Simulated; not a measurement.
# AlH3 (triplet): correlated methods under varied settings at distance Al1–H3 = 1.655 Å, part 2 of 2

Gaussian basis; the settings change from run to run.

## Step 7: CCSD on ROHF/6-31G

Input file in.yaml:

```yaml
crystal:
  periodic: [false, false, false]
  atoms:
    - {symbol: Al, position_ang: [0.001441, 0.073097, -0.089631]}
    - {symbol: H, position_ang: [0.001441, -1.373725, -0.747980]}
    - {symbol: H, position_ang: [0.379204, -0.271920, 1.484308]}
    - {symbol: H, position_ang: [-0.419209, -0.311089, 1.662993]}
basis:
  gaussian: {orbitals: 6-31G}
magnetization: {spin_polarized: false, initial_magnetization: 2}
correlation: {method: ccsd, electrons: all}
```

On the command line:

```console
> dft run in.yaml --threads 1 --pin off --events-out ev --progress --plain --max-ram 2393MiB
```

The program printed:

```text
Functional definition: HF
  name "HF"
  cite "Fock, Z. Phys. 61, 126 (1930) doi:10.1007/BF01340294"
  parent pbe
  exchange = exact_x
  correlation = 0
234 factors; integrals over basis functions are off by at most 9.3e-4 eV
mean field evaluation 1: about -6624.8634 eV, gradient 8.3e0 eV
mean field evaluation 2: about -6624.8673 eV, gradient 8.3e0 eV
mean field evaluation 4: about -6625.6652 eV, gradient 6.3e-1 eV
mean field evaluation 8: about -6625.6765 eV, gradient 2.5e-3 eV
mean field evaluation 16: about -6625.6632 eV, gradient 1.6e-1 eV
mean field evaluation 32: about -6622.1956 eV, gradient 4.1e-4 eV
mean field -6625.67647494 eV, -243.4891194091 hartree, gradient 1.4e-6 eV, S^2 2.000000; 1 other end points of the search recorded, 0 dependent functions left out
determinant -6625.67647494 eV, -243.4891194091 hartree, with singles and doubles -6627.29372259 eV, -243.5485521642 hartree
determinant -6622.19562828 eV, -243.3612006538 hartree, with singles and doubles -6623.84264778 eV, -243.4217275041 hartree
reference -6625.67647494 eV, -243.4891194091 hartree; 9, 7 occupied and 10, 12 virtual orbitals, 234 factors
second order -1.14596809 eV of doubles, -0.00780440 eV of singles
cycle   1  -1.61730546 eV  change   -5.8e-5 eV  update   2.9e-4
cycle   2  -1.61732937 eV  change   -2.4e-5 eV  update   1.9e-4
cycle   3  -1.61734250 eV  change   -1.3e-5 eV  update   6.2e-5
cycle   4  -1.61733925 eV  change    3.3e-6 eV  update   2.5e-5
cycle   5  -1.61735099 eV  change   -1.2e-5 eV  update   6.6e-6
cycle   6  -1.61735809 eV  change   -7.1e-6 eV  update   1.8e-6
Total energy: -6627.29383303 eV, -243.5485562228 hartree
```

Run time: 0.24 s. Hardware: 1 thread of Arm Neoverse V2, shared host.

From the report: correlation -1.6174 eV; T1 0.009; largest double amplitude 0.04.

## Step 8: CASCI(6,6)/cc-pVDZ

Changes to in.yaml since step 7:

```diff
@@ -8,4 +8,4 @@
 basis:
-  gaussian: {orbitals: 6-31G}
+  gaussian: {orbitals: cc-pVDZ}
 magnetization: {spin_polarized: false, initial_magnetization: 2}
-correlation: {method: ccsd, electrons: all}
+correlation: {active_space: {window: {electrons: 6, orbitals: 6}, fixed_orbitals: true}}
```

The command is unchanged.

The program printed:

```text
Functional definition: HF
  name "HF"
  cite "Fock, Z. Phys. 61, 126 (1930) doi:10.1007/BF01340294"
  parent pbe
  exchange = exact_x
  correlation = 0
310 factors; integrals over basis functions are off by at most 9.4e-4 eV
mean field evaluation 1: about -6625.9134 eV, gradient 8.8e0 eV
mean field evaluation 2: about -6625.9160 eV, gradient 8.8e0 eV
mean field evaluation 4: about -6626.8400 eV, gradient 6.7e-1 eV
mean field evaluation 8: about -6626.8506 eV, gradient 2.0e-3 eV
mean field -6626.85064248 eV, -243.5322692704 hartree, gradient 3.7e-6 eV, S^2 2.000000; 0 other end points of the search recorded, 0 dependent functions left out
reference -6626.85064248 eV, -243.5322692704 hartree; 9, 7 occupied and 24, 26 virtual orbitals, 310 factors
state -6626.99955900 eV, -243.5377418518 hartree
Total energy: -6626.99955900 eV, -243.5377418518 hartree
```

It took 0.12 s on 1 thread of Arm Neoverse V2, shared host.

From the report: 400 determinants; active occupations 2.00, 1.99, 1.00, 1.00, 0.01, 0.00.

## Step 9: CCSDT(Q)/6-31++G**

Changes to in.yaml since step 8:

```diff
@@ -8,4 +8,5 @@
 basis:
-  gaussian: {orbitals: cc-pVDZ}
-magnetization: {spin_polarized: false, initial_magnetization: 2}
-correlation: {active_space: {window: {electrons: 6, orbitals: 6}, fixed_orbitals: true}}
+  gaussian: {orbitals: "6-31++G**"}
+magnetization: {spin_polarized: true, initial_magnetization: 2}
+hamiltonian: {xc: {name: r2SCAN}}
+correlation: {method: ccsdt_q, electrons: valence}
```

Launched as before.

The program printed:

```text
Functional definition: r2SCAN
  name "r2SCAN"
  cite "Furness, Kaplan, Ning, Perdew & Sun, J. Phys. Chem. Lett. 11, 8208 (2020) doi:10.1021/acs.jpclett.0c02405"
  cite "Furness, Kaplan, Ning, Perdew & Sun, J. Phys. Chem. Lett. 11, 9248 (2020) doi:10.1021/acs.jpclett.0c03077"
  parent r2scan
  parameter k0 = 0.174
  parameter k1 = 0.065
  parameter a1 = 4.9479
  exchange = r2scan_x(k0 = k0, k1 = k1, a1 = a1)
  correlation = r2scan_c
667 factors; integrals over basis functions are off by at most 2.3e-7 eV
mean field evaluation 1: about -6639.9235 eV, gradient 1.0e1 eV
mean field evaluation 2: about -6639.9197 eV, gradient 1.0e1 eV
mean field evaluation 4: about -6640.9232 eV, gradient 1.0e0 eV
mean field evaluation 8: about -6640.9348 eV, gradient 1.5e-2 eV
mean field evaluation 16: about -6640.9348 eV, gradient 4.6e-6 eV
mean field -6640.93484693 eV, -244.0498542375 hartree, gradient 4.6e-6 eV, S^2 2.002394; 0 other end points of the search recorded, 0 dependent functions left out
5 core orbitals not correlated: weight in the atoms' cores, before any rotation towards them, 1.000 or more for the frozen orbitals, at most 0.000 for the correlated occupied ones
reference -6626.36549217 eV, -243.5144403252 hartree; 4, 2 occupied and 32, 34 virtual orbitals, 667 factors
second order -1.90337408 eV of doubles, -0.07977474 eV of singles
cycle   1  -2.32462245 eV  change   -3.4e-1 eV  update   4.8e-2
cycle   2  -2.50382809 eV  change   -1.8e-1 eV  update   2.0e-2
cycle   3  -2.50976896 eV  change   -5.9e-3 eV  update   6.3e-3
cycle   4  -2.51353736 eV  change   -3.8e-3 eV  update   3.2e-3
cycle   5  -2.51326694 eV  change    2.7e-4 eV  update   1.1e-3
cycle   6  -2.51308276 eV  change    1.8e-4 eV  update   4.7e-4
cycle   7  -2.51336314 eV  change   -2.8e-4 eV  update   2.0e-4
cycle   8  -2.51339820 eV  change   -3.5e-5 eV  update   6.7e-5
cycle   9  -2.51335942 eV  change    3.9e-5 eV  update   2.5e-5
cycle  10  -2.51336038 eV  change   -9.6e-7 eV  update   1.1e-5
cycle  11  -2.51336442 eV  change   -4.0e-6 eV  update   4.2e-6
cycle  12  -2.51336513 eV  change   -7.1e-7 eV  update   1.5e-6
cycle  13  -2.51336447 eV  change    6.6e-7 eV  update   6.3e-7
cycle  14  -2.51336391 eV  change    5.6e-7 eV  update   2.4e-7
perturbative correction -0.00064700 eV, -0.0000237769 hartree
Total energy: -6628.87950307 eV, -243.6068285221 hartree
```

Wall time 6 s (1 thread of Arm Neoverse V2, shared host).

From the report: ⟨S²⟩ of the determinant 2.002 (pure triplet: 2.00); correlation -2.5140 eV; T1 0.017; largest double amplitude 0.03. The orbitals are Kohn-Sham ones, so correlation energy and T1 don't compare with those on Hartree-Fock orbitals.

## Step 10: CCSD(T) on UHF/cc-pVDZ

Changes to in.yaml since step 9:

```diff
@@ -8,5 +8,4 @@
 basis:
-  gaussian: {orbitals: "6-31++G**"}
+  gaussian: {orbitals: cc-pVDZ}
 magnetization: {spin_polarized: true, initial_magnetization: 2}
-hamiltonian: {xc: {name: r2SCAN}}
-correlation: {method: ccsdt_q, electrons: valence}
+correlation: {method: ccsd_t, electrons: valence}
```

Same command.

The program printed:

```text
Functional definition: HF
  name "HF"
  cite "Fock, Z. Phys. 61, 126 (1930) doi:10.1007/BF01340294"
  parent pbe
  exchange = exact_x
  correlation = 0
310 factors; integrals over basis functions are off by at most 9.4e-4 eV
mean field evaluation 1: about -6625.8958 eV, gradient 7.4e0 eV
mean field evaluation 2: about -6625.8989 eV, gradient 7.4e0 eV
mean field evaluation 4: about -6626.8444 eV, gradient 8.8e-1 eV
mean field evaluation 8: about -6626.8795 eV, gradient 5.1e-3 eV
mean field evaluation 16: about -6626.8744 eV, gradient 2.2e-1 eV
mean field evaluation 32: about -6623.5502 eV, gradient 4.5e-4 eV
mean field -6626.87953774 eV, -243.5333311518 hartree, gradient 8.9e-6 eV, S^2 2.003565; 1 other end points of the search recorded, 0 dependent functions left out
determinant -6626.87953774 eV, -243.5333311518 hartree, with singles and doubles -6629.36383197 eV, -243.6246272807 hartree
determinant -6623.55018412 eV, -243.4109796629 hartree, with singles and doubles -6625.99715334 eV, -243.5009041231 hartree
5 core orbitals not correlated: weight in the atoms' cores, before any rotation towards them, 1.000 or more for the frozen orbitals, at most 0.000 for the correlated occupied ones
reference -6626.87953774 eV, -243.5333311518 hartree; 4, 2 occupied and 24, 26 virtual orbitals, 310 factors
second order -1.88838530 eV of doubles, -0.00000000 eV of singles
cycle   1  -2.48440918 eV  change   -1.1e-4 eV  update   3.5e-4
cycle   2  -2.48450622 eV  change   -9.7e-5 eV  update   2.2e-4
cycle   3  -2.48451118 eV  change   -5.0e-6 eV  update   8.4e-5
cycle   4  -2.48448594 eV  change    2.5e-5 eV  update   3.7e-5
cycle   5  -2.48450654 eV  change   -2.1e-5 eV  update   1.0e-5
cycle   6  -2.48451781 eV  change   -1.1e-5 eV  update   2.5e-6
cycle   7  -2.48452007 eV  change   -2.3e-6 eV  update   8.5e-7
perturbative correction -0.04278339 eV, -0.0015722605 hartree
Total energy: -6629.40684120 eV, -243.6262078409 hartree
```

Wall time 0.36 s (1 thread of Arm Neoverse V2, shared host).

From the report: ⟨S²⟩ of the determinant 2.004 (pure triplet: 2.00); correlation -2.5273 eV; T1 0.016; largest double amplitude 0.04.

## Step 11: All runs side by side

Where basis and cores are those of an earlier FCI/cc-pVDZ run (-6629.4225 eV), and the state is the same kind, the miss against it is given. † marks a result that the program doubts.

```csv
level,correlated,functions,energy (eV),from FCI (meV),time
"NEVPT2(4,4)/cc-pVDZ (mean of several states)",outside noble gas,33,-6624.7012,,0.36 s
"NEVPT4(SD)(4,3)/STO-3G †",outside noble gas,12,-6545.2384,,0.12 s
"CASSCF(2,5)/def2-mTZVP (lowest root of an average)",,31,-6626.6752,,0.54 s
CCSD(T) on UHF/cc-pVDZ,valence,33,-6629.4069,15.6,0.69 s
CCSDT on UHF/cc-pVDZ,valence,33,-6629.4219,0.6,1.3 s
CCSD on ROHF/6-31G,all,19,-6627.2938,,0.24 s
"CASCI(6,6)/cc-pVDZ",,33,-6626.9996,2422.9,0.12 s
CCSDT(Q)/6-31++G** (on r2SCAN orbitals),valence,41,-6628.8795,,6 s
CCSD(T) on UHF/cc-pVDZ,valence,33,-6629.4068,15.6,0.36 s
```

## Step 12: Summary of results

This closing draws on all 2 parts.

| quantity | value |
| --- | --- |
| runs | 9 |
| quickest | NEVPT4(SD)(4,3)/STO-3G †, 0.12 s |
| slowest | CCSDT(Q)/6-31++G** (on r2SCAN orbitals), 6 s |

What this shows: Total energies in different bases, with other cores or another treatment of relativity can't be set against each other. CCSDT(Q)/6-31++G** (on r2SCAN orbitals) took 50 times as long as NEVPT4(SD)(4,3)/STO-3G †; the jobs differ in more than the method. Among the correlated runs with a miss given, it spans +1 to +16 meV. Hartree-Fock, CASSCF and CASCI lack dynamic correlation by design.
